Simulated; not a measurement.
**AlPH (quartet): trial inputs and their diagnosis at scale of all distances = 1.775**

4 inputs are run for AlPH (quartet) as typed; the log has to tell whether the result can be used and what must change.

Method: the settings change from run to run; program: unnamed code, Gaussian basis.

16 further runs of the same task are left out: 11 that didn't finish, 5 set aside as unsound or not needed.

## (1) The geometry

The geometry derives from a PBE0/def2-TZVP stationary point (not a proven minimum). All distances are scaled together.

3 atoms, charge 0, spin multiplicity 4.

Atoms are counted from 1 here; the program's logs count them from 0.

No contacts short enough for the rule that draws bonds.

Geometry (Å):

```xyz
3

Al    0.00000   -0.19116    2.19694
P     0.00000    0.09054   -2.02924
H     0.00000    2.33488    3.54840
```

## (2) Input 1

Input file in.yaml:

```yaml
crystal:
  periodic: [false, false, false]
  atoms:
    - {symbol: Al, position_ang: [0.000000, -0.191161, 2.196939]}
    - {symbol: P, position_ang: [0.000000, 0.090541, -2.029245]}
    - {symbol: H, position_ang: [0.000000, 2.334876, 3.548397]}
basis:
  gaussian: {orbitals: def2-SVP, fitting: {mean_field: def2-universal-jkfit}, point_charges: [{charge: -0.50, position_ang: [4.260, -0.064, -0.773]}]}
magnetization: {spin_polarized: false, initial_magnetization: 3}
correlation: {method: sc_nevpt2, electrons: all, active_space: {window: {electrons: 35, orbitals: 14}}}
```

Started as:

```console
$ dft run in.yaml --threads 1 --pin off --events-out ev --progress --plain --max-ram 2393MiB
```

Log:

```text
Functional definition: HF
  name "HF"
  cite "Fock, Z. Phys. 61, 126 (1930) doi:10.1007/BF01340294"
  parent pbe
  exchange = exact_x
  correlation = 0
274 factors; integrals over basis functions are off by at most 5.8e-1 eV
mean field evaluation 1: about -15859.7463 eV, gradient 1.1e1 eV
mean field evaluation 2: about -15857.1516 eV, gradient 1.3e1 eV
mean field evaluation 4: about -15861.0376 eV, gradient 2.9e0 eV
mean field evaluation 8: about -15861.2047 eV, gradient 2.9e-3 eV
mean field -15861.20471615 eV, -582.8885222077 hartree, gradient 1.7e-6 eV, S^2 3.750000; 0 other end points of the search recorded, 0 dependent functions left out
reference -15861.20471615 eV, -582.8885222077 hartree; 16, 13 occupied and 25, 28 virtual orbitals, 274 factors
Error: 35 electrons in 14 orbitals form no window around the highest filled level of the reference
```

Wall time 0.21 s (1 thread of Intel Xeon Platinum 8259CL at 2.50GHz, shared host).

**Diagnosis.** The run stopped with an error. The active window can't be built from these electrons and orbitals. Cure: choose counts that fit the spin, the electrons and the basis.

## (3) Input 2

Input file in.yaml:

```yaml
crystal:
  periodic: [false, false, false]
  atoms:
    - {symbol: Al, position_ang: [0.000000, 0.140541, -1.729245]}
    - {symbol: P, position_ang: [0.000000, 0.090541, -2.029245]}
    - {symbol: H, position_ang: [0.000000, 2.334876, 3.548397]}
basis:
  gaussian: {orbitals: 6-31G, fitting: {mean_field: def2-universal-jkfit}}
magnetization: {spin_polarized: false, initial_magnetization: 3}
correlation: {method: sc_nevpt2, electrons: outside_noble_gas, active_space: {window: {electrons: 7, orbitals: 6}}}
accuracy: high
```

Launched as before.

Log, cut to the lines that bear on the results:

```text
Functional definition: HF
  name "HF"
  cite "Fock, Z. Phys. 61, 126 (1930) doi:10.1007/BF01340294"
  parent pbe
[...]
274 factors; integrals over basis functions are off by at most 2.1e-1 eV
[...]
mean field -13813.86137592 eV, -507.6500421936 hartree, gradient 4.4e-8 eV, S^2 3.750000; 11 other end points of the search recorded, 0 dependent functions left out
reference -13813.86137592 eV, -507.6500421936 hartree; 16, 13 occupied and 12, 15 virtual orbitals, 274 factors
state -13813.98514984 eV, -507.6545908014 hartree
state -13813.98514984 eV, -507.6545908014 hartree; corrected -13814.30407336 eV, -507.6663110245 hartree
state -13813.97593035 eV, -507.6542519911 hartree
state -13813.97593035 eV, -507.6542519911 hartree; corrected -13814.28728278 eV, -507.6656939819 hartree
state -13813.98514984 eV, -507.6545908014 hartree; corrected -13814.30407336 eV, -507.6663110245 hartree
[...]
Total energy: -13814.30407336 eV, -507.6663110245 hartree
```

It took 3.9 s on 1 thread of Intel Xeon Platinum 8259CL at 2.50GHz, shared host.

Diagnosis: The run converged, which proves nothing about the input. One atom lies on top of another. The shortest distance is 0.30 Å, against 2.86 Å in the geometry of step 1. Its energy belongs to another geometry. To mend it, restore its position.

## (4) Input 3

Input file in.yaml:

```yaml
crystal:
  periodic: [false, false, false]
  atoms:
    - {symbol: Al, position_ang: [0.000000, -0.191161, 2.196939]}
    - {symbol: P, position_ang: [0.000000, 0.090541, -2.029245]}
    - {symbol: H, position_ang: [0.000000, 2.334876, 3.548397]}
basis:
  gaussian: {orbitals: 6-31G}
magnetization: {spin_polarized: false, initial_magnetization: 4}
correlation: {method: fic_nevpt4_sd, electrons: outside_noble_gas, active_space: {window: {electrons: 5, orbitals: 5}, states: [{multiplicity: 4, weights: [1, 1]}]}}
scf: {lower_state_search: light}
```

Launched as before.

Log:

```text
Error: a molecule whose nuclei and cores have a total charge of 29 cannot have a net charge of 0 together with 4 unpaired electrons
```

Run time: 0.03 s. Hardware: 1 thread of Intel Xeon Platinum 8259CL at 2.50GHz, shared host.

Diagnosis: The run was refused. The number of unpaired electrons doesn't fit the electron count. Cure: make charge and initial_magnetization agree.

## (5) Input 4

Input file in.yaml:

```yaml
crystal:
  periodic: [false, false, false]
  atoms:
    - {symbol: Al, position_ang: [0.000000, -0.191161, 2.196939]}
    - {symbol: P, position_ang: [0.000000, 0.090541, -2.029245]}
    - {symbol: H, position_ang: [0.000000, 2.334876, 3.548397]}
basis:
  gaussian: {orbitals: 6-31G}
magnetization: {spin_polarized: false, initial_magnetization: 3}
correlation: {method: ccsd_t, frozen_orbitals: {Al: 9}}
accuracy: high
scf: {omitted_lower_state_checks: [cluster_reference]}
```

Same command.

Log:

```text
Functional definition: HF
  name "HF"
  cite "Fock, Z. Phys. 61, 126 (1930) doi:10.1007/BF01340294"
  parent pbe
  exchange = exact_x
  correlation = 0
these checks for a lower state are left out or cut short: cluster_reference
Error: "frozen_orbitals" has no count for P
```

It took 0.06 s on 1 thread of Intel Xeon Platinum 8259CL at 2.50GHz, shared host.

What is wrong: The run was refused. The frozen-orbital counts are incomplete or too large. Fix: leave frozen_orbitals out, or give each element a count that its core has.

## (6) Summary

```tsv
input	level	ended	cause	time
1	NEVPT2(35,14)/def2-SVP	stopped by an error	the active window can't be built from these electrons and orbitals	0.21 s
2	NEVPT2(7,6)/6-31G	converged	one atom lies on top of another	3.9 s
3	NEVPT4(SD)(5,5)/6-31G	refused	the number of unpaired electrons doesn't fit the electron count	0.03 s
4	CCSD(T) on ROHF/6-31G	refused	the frozen-orbital counts are incomplete or too large	0.06 s
```

1 stopped by an error, 1 converged, 2 refused. The input that converges on a wrong geometry or spin is the dangerous one: no error points at it, so geometry and ⟨S²⟩ have to be checked.
